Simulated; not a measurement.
**CH₃BO: single points with varied inputs**

How do the results and run time of CH₃BO respond when the settings are drawn wide?

Program: an electronic-structure code, Gaussian basis. Level of theory: the settings change from run to run. These are calculated values, not measurements.

1 further run of the same task is left out (it didn't finish).

## 1. The relaxed structure

The geometry comes from an earlier relaxation with PBE0-D4 in a triple-zeta def2 set; it is a stationary point.

SMILES `BC=O`, 6 atoms, charge 0, spin multiplicity 1.

Atoms are counted from 1 here; the program's logs count them from 0.

Bond lengths: B1–C2 1.538 Å, B1–H4 1.192 Å, B1–H5 1.192 Å, C2–O3 1.221 Å, C2–H6 1.103 Å. Angles: C2–B1–H4 118.5°, C2–B1–H5 118.5°, H4–B1–H5 122.4°, B1–C2–O3 96.8°, B1–C2–H6 141.2°, O3–C2–H6 122.0°.

## 2. revPBE0/def2-TZVPD

This run has coordinates scaled by 1.12, a point charge of 2.00 e beside it, D3(BJ) dispersion.

The input, in.yaml:

```yaml
crystal:
  periodic: [false, false, false]
  atoms:
    - {symbol: B, position_ang: [-0.518366, 0.051321, -0.668130]}
    - {symbol: C, position_ang: [0.442964, -0.308155, 0.714907]}
    - {symbol: O, position_ang: [1.169072, 0.851104, 0.713734]}
    - {symbol: H, position_ang: [-0.030727, -0.241422, -1.876035]}
    - {symbol: H, position_ang: [-1.634405, 0.764549, -0.499920]}
    - {symbol: H, position_ang: [0.618502, -1.189189, 1.563700]}
basis:
  gaussian: {orbitals: def2-TZVPD, point_charges: [{charge: 2.00, position_ang: [3.945, 0.711, 0.184]}]}
hamiltonian: {xc: {name: revPBE0}, dispersion: d3bj}
output: {forces: true}
```

On the command line:

```
$ dft run in.yaml --threads 2 --pin off --events-out ev --progress --plain --max-ram 4352MiB
```

What it wrote:

```text
Functional definition: revPBE0
  name "revPBE0"
  cite "Zhang & Yang, Phys. Rev. Lett. 80, 890 (1998) doi:10.1103/PhysRevLett.80.890"
  cite "Adamo & Barone, J. Chem. Phys. 110, 6158 (1999) doi:10.1063/1.478522"
  cite "Perdew, Burke & Ernzerhof, Phys. Rev. Lett. 77, 3865 (1996) doi:10.1103/PhysRevLett.77.3865"
  parameter a = 0.25
  parameter kappa = 1.245
  parameter beta = 0.06672455060314922
  exchange = (1 - a)*pbe_x(kappa = kappa, mu = beta*pi^2/3) + a*exact_x
  correlation = pbe_c(beta = beta)
676 factors; their error is unknown
mean field evaluation 1: about -3802.8310 eV, gradient 5.3e1 eV
mean field evaluation 2: about -3747.6217 eV, gradient 1.4e2 eV
mean field evaluation 4: about -3808.7765 eV, gradient 8.0e0 eV
mean field evaluation 8: about -3808.9755 eV, gradient 1.1e0 eV
mean field evaluation 16: about -3808.9639 eV, gradient 2.3e-3 eV
a density is far from that of the atoms, so the factors are made again for it
992 factors; integrals over basis functions are off by at most 8.1e-4 eV
mean field -3808.96359874 eV, -139.9768304453 hartree, gradient 2.7e-5 eV, S^2 0.000000; 0 other end points of the search recorded, 0 dependent functions left out
the calculation of the forces begins
reference -3808.96365054 eV, -139.9768323489 hartree; 11, 11 occupied and 130, 130 virtual orbitals, 992 factors
Total energy: -3809.12467285 eV, -139.9827498098 hartree
Atom 0 at    -0.518366     0.051321    -0.668130 Å, force    -0.886903     0.873047     0.052406 eV/Å
Atom 1 at     0.442964    -0.308155     0.714907 Å, force     2.955977     4.447580     0.633474 eV/Å
Atom 2 at     1.169072     0.851104     0.713734 Å, force     1.060261    -6.793910    -1.960402 eV/Å
Atom 3 at    -0.030727    -0.241422    -1.876035 Å, force    -0.635653     0.254596     2.299689 eV/Å
Atom 4 at    -1.634405     0.764549    -0.499920 Å, force     2.153209    -1.324571    -0.150712 eV/Å
Atom 5 at     0.618502    -1.189189     1.563700 Å, force    -0.382193     1.983237    -2.257259 eV/Å
Dipole moment:    -2.487582    -1.035292    -0.253543 e Å
```

Wall time 3.5 s (2 threads of Arm Neoverse V1, shared host).

Largest force 7.150 eV/Å, dipole 13.00 D.

## 3. CAM-B3LYP/cc-pVTZ-DK

This run has charge -1, multiplicity 2.

The input, in.yaml:

```yaml
crystal:
  periodic: [false, false, false]
  atoms:
    - {symbol: B, position_ang: [-0.462827, 0.045822, -0.596545]}
    - {symbol: C, position_ang: [0.395503, -0.275138, 0.638310]}
    - {symbol: O, position_ang: [1.043814, 0.759915, 0.637263]}
    - {symbol: H, position_ang: [-0.027435, -0.215556, -1.675031]}
    - {symbol: H, position_ang: [-1.459290, 0.682633, -0.446357]}
    - {symbol: H, position_ang: [0.552234, -1.061776, 1.396161]}
basis:
  gaussian: {orbitals: cc-pVTZ-DK}
total_charge: -1
magnetization: {spin_polarized: true, initial_magnetization: 1}
hamiltonian: {xc: {name: CAM-B3LYP}}
output: {forces: true}
```

Launched as before.

What it wrote:

```text
Functional definition: CAM-B3LYP
  name "CAM-B3LYP"
  cite "Yanai, Tew & Handy, Chem. Phys. Lett. 393, 51 (2004) doi:10.1016/j.cplett.2004.06.011"
  cite "Iikura, Tsuneda, Yanai & Hirao, J. Chem. Phys. 115, 3540 (2001) doi:10.1063/1.1383587"
  cite "Becke, Phys. Rev. A 38, 3098 (1988) doi:10.1103/PhysRevA.38.3098"
  cite "Lee, Yang & Parr, Phys. Rev. B 37, 785 (1988) doi:10.1103/PhysRevB.37.785"
  cite "Vosko, Wilk & Nusair, Can. J. Phys. 58, 1200 (1980) doi:10.1139/p80-159"
  parameter alpha = 0.19
  parameter beta = 0.46
  parameter omega = 0.33/bohr
  parameter ac = 0.81
  # Exact exchange under (alpha + beta erf(omega r))/r, Becke's under what is left of 1/r.
  exchange = (1 - alpha - beta)*b88_x + beta*b88_x_sr(omega) + alpha*exact_x + beta*exact_x_lr(omega)
  correlation = (1 - ac)*vwn5_c + ac*lyp_c
725 factors; their error is unknown
180 factors; integrals over basis functions are off by at most 1.5e-5 eV
mean field evaluation 1: about -3806.1426 eV, gradient 1.8e1 eV
mean field evaluation 2: about -3806.6733 eV, gradient 2.0e1 eV
mean field evaluation 4: about -3808.2932 eV, gradient 2.1e0 eV
mean field evaluation 8: about -3808.3159 eV, gradient 8.0e-2 eV
mean field evaluation 16: about -3808.3070 eV, gradient 8.0e-4 eV
mean field evaluation 32: about -3808.3168 eV, gradient 3.0e-5 eV
mean field -3808.31677681 eV, -139.9530601780 hartree, gradient 5.0e-6 eV, S^2 0.765516; 2 other end points of the search recorded, 0 dependent functions left out
the calculation of the forces begins
reference -3808.31687987 eV, -139.9530639654 hartree; 12, 11 occupied and 120, 121 virtual orbitals, 725 factors
Total energy: -3808.31687987 eV, -139.9530639654 hartree
Relativity: scalar
Atom 0 at    -0.462827     0.045822    -0.596545 Å, force    -1.393207    -1.568045    -0.450407 eV/Å
Atom 1 at     0.395503    -0.275138     0.638310 Å, force    -0.357500    -0.852324    -1.721667 eV/Å
Atom 2 at     1.043814     0.759915     0.637263 Å, force     1.927156     2.265281     2.350399 eV/Å
Atom 3 at    -0.027435    -0.215556    -1.675031 Å, force    -0.267583    -0.418304    -0.358193 eV/Å
Atom 4 at    -1.459290     0.682633    -0.446357 Å, force     0.117974     0.703737    -0.049230 eV/Å
Atom 5 at     0.552234    -1.061776     1.396161 Å, force    -0.026840    -0.130345     0.229099 eV/Å
Dipole moment:     0.417628    -0.147497     0.547582 e Å
```

Run time: 11 s. Hardware: 2 threads of Arm Neoverse V1, shared host; peak memory 0.31 GiB.

Largest force 3.791 eV/Å, ⟨S²⟩ 0.766.

## 4. wB97X/6-31G

in.yaml: that of step 3 with these lines changed.

```diff
@@ -10,6 +10,4 @@
 basis:
-  gaussian: {orbitals: cc-pVTZ-DK}
-total_charge: -1
-magnetization: {spin_polarized: true, initial_magnetization: 1}
-hamiltonian: {xc: {name: CAM-B3LYP}}
+  gaussian: {orbitals: 6-31G}
+hamiltonian: {xc: {name: wB97X}}
 output: {forces: true}
```

Launched as before.

What it wrote:

```text
Functional definition: wB97X
  name "wB97X"
  cite "Chai & Head-Gordon, J. Chem. Phys. 128, 084106 (2008) doi:10.1063/1.2834918"
  cite "Becke, J. Chem. Phys. 107, 8554 (1997) doi:10.1063/1.475007"
  parameter omega = 0.3/bohr
  parameter cx = 0.157706
  parameter cx1 = 0.726479
  parameter cx2 = 1.04760
  parameter cx3 = -5.70635
  parameter cx4 = 13.2794
  parameter css1 = -4.33879
  parameter css2 = 18.2308
  parameter css3 = -31.7430
  parameter css4 = 17.2901
  parameter cos1 = 2.37031
  parameter cos2 = -11.3995
  parameter cos3 = 6.58405
  parameter cos4 = -3.78132
  # The coefficients of nought are those of the uniform gas.
  exchange = spin_sum(e_x_unif_sr(omega)*poly(b97_u_x, 1 - cx, cx1, cx2, cx3, cx4)) + cx*exact_x_sr(omega)
      + exact_x_lr(omega)
  correlation = spin_sum(e_c_pw_same_spin*poly(b97_u_same, 1, css1, css2, css3, css4))
      + integral(e_c_pw_opposite_spin*poly(b97_u_opposite, 1, cos1, cos2, cos3, cos4))
424 factors; integrals over basis functions are off by at most 2.5e-4 eV
156 factors; integrals over basis functions are off by at most 4.0e-6 eV
mean field evaluation 1: about -3802.3435 eV, gradient 3.6e1 eV
mean field evaluation 2: about -3798.7918 eV, gradient 5.9e1 eV
mean field evaluation 4: about -3805.0094 eV, gradient 8.4e-1 eV
mean field evaluation 8: about -3805.0000 eV, gradient 1.8e-2 eV
mean field -3804.99997893 eV, -139.8311701042 hartree, gradient 4.1e-5 eV, S^2 0.000000; 0 other end points of the search recorded, 0 dependent functions left out
the calculation of the forces begins
reference -3804.99996281 eV, -139.8311695118 hartree; 11, 11 occupied and 22, 22 virtual orbitals, 424 factors
Total energy: -3804.99996281 eV, -139.8311695118 hartree
Atom 0 at    -0.462827     0.045822    -0.596545 Å, force    -0.439409    -0.207470    -0.360838 eV/Å
Atom 1 at     0.395503    -0.275138     0.638310 Å, force    -1.056212    -2.139268     0.334293 eV/Å
Atom 2 at     1.043814     0.759915     0.637263 Å, force     1.668053     2.251680     0.297564 eV/Å
Atom 3 at    -0.027435    -0.215556    -1.675031 Å, force    -0.042314     0.011128    -0.024954 eV/Å
Atom 4 at    -1.459290     0.682633    -0.446357 Å, force    -0.016078    -0.005446    -0.047300 eV/Å
Atom 5 at     0.552234    -1.061776     1.396161 Å, force    -0.114040     0.089377    -0.198765 eV/Å
Dipole moment:    -0.204953    -0.432576     0.077372 e Å
```

Wall time 1.1 s (2 threads of Arm Neoverse V1, shared host).

Largest force 2.818 eV/Å, dipole 2.33 D.

## 5. HSE06/pcseg-2

Set apart from the defaults: D4 dispersion, the search for lower states set to full.

in.yaml: that of step 4 with these lines changed.

```diff
@@ -10,4 +10,5 @@
 basis:
-  gaussian: {orbitals: 6-31G}
-hamiltonian: {xc: {name: wB97X}}
+  gaussian: {orbitals: pcseg-2}
+hamiltonian: {xc: {name: HSE06}, dispersion: d4}
+scf: {lower_state_search: full}
 output: {forces: true}
```

Launched as before.

What it wrote:

```text
Functional definition: HSE06
  name "HSE06"
  cite "Heyd, Scuseria & Ernzerhof, J. Chem. Phys. 118, 8207 (2003) doi:10.1063/1.1564060"
  cite "Krukau, Vydrov, Izmaylov & Scuseria, J. Chem. Phys. 125, 224106 (2006) doi:10.1063/1.2404663"
  cite "Heyd & Scuseria, J. Chem. Phys. 120, 7274 (2004) doi:10.1063/1.1668634"
  cite "Ernzerhof & Perdew, J. Chem. Phys. 109, 3313 (1998) doi:10.1063/1.476928"
  cite "Perdew, Burke & Ernzerhof, Phys. Rev. Lett. 77, 3865 (1996) doi:10.1103/PhysRevLett.77.3865"
  parent pbe
  parameter a = 0.25
  parameter omega = 0.11/bohr
  # The whole range is PBE's own exchange, as in plane waves. The composition of these papers is wPBEh.
  exchange = pbe_x - a*pbe_x_sr(omega) + a*exact_x_sr(omega)
  correlation = pbe_c
648 factors; their error is unknown
58 factors; integrals over basis functions are off by at most 5.4e-7 eV
mean field evaluation 1: about -3801.1411 eV, gradient 3.8e1 eV
mean field evaluation 2: about -3795.1908 eV, gradient 6.7e1 eV
mean field evaluation 4: about -3804.1873 eV, gradient 2.8e0 eV
mean field evaluation 8: about -3804.1912 eV, gradient 4.8e-1 eV
mean field evaluation 16: about -3801.1229 eV, gradient 3.8e1 eV
mean field -3804.19144209 eV, -139.8014569231 hartree, gradient 2.0e-5 eV, S^2 0.000000; 0 other end points of the search recorded, 0 dependent functions left out
the calculation of the forces begins
reference -3804.19148605 eV, -139.8014585388 hartree; 11, 11 occupied and 121, 121 virtual orbitals, 648 factors
Total energy: -3804.24013495 eV, -139.8032463530 hartree
Atom 0 at    -0.462827     0.045822    -0.596545 Å, force    -0.004953     0.003901    -0.009043 eV/Å
Atom 1 at     0.395503    -0.275138     0.638310 Å, force    -0.014819    -0.044685     0.016803 eV/Å
Atom 2 at     1.043814     0.759915     0.637263 Å, force     0.013456     0.021800    -0.000707 eV/Å
Atom 3 at    -0.027435    -0.215556    -1.675031 Å, force    -0.008132     0.006014     0.017250 eV/Å
Atom 4 at    -1.459290     0.682633    -0.446357 Å, force     0.016992    -0.009871    -0.004155 eV/Å
Atom 5 at     0.552234    -1.061776     1.396161 Å, force    -0.002544     0.022841    -0.020148 eV/Å
Dipole moment:    -0.166184    -0.397174     0.096676 e Å
```

Wall time 1.6 s (2 threads of Arm Neoverse V1, shared host).

Largest force 0.050 eV/Å, dipole 2.12 D.

(Part 1 of 2 ends here.)
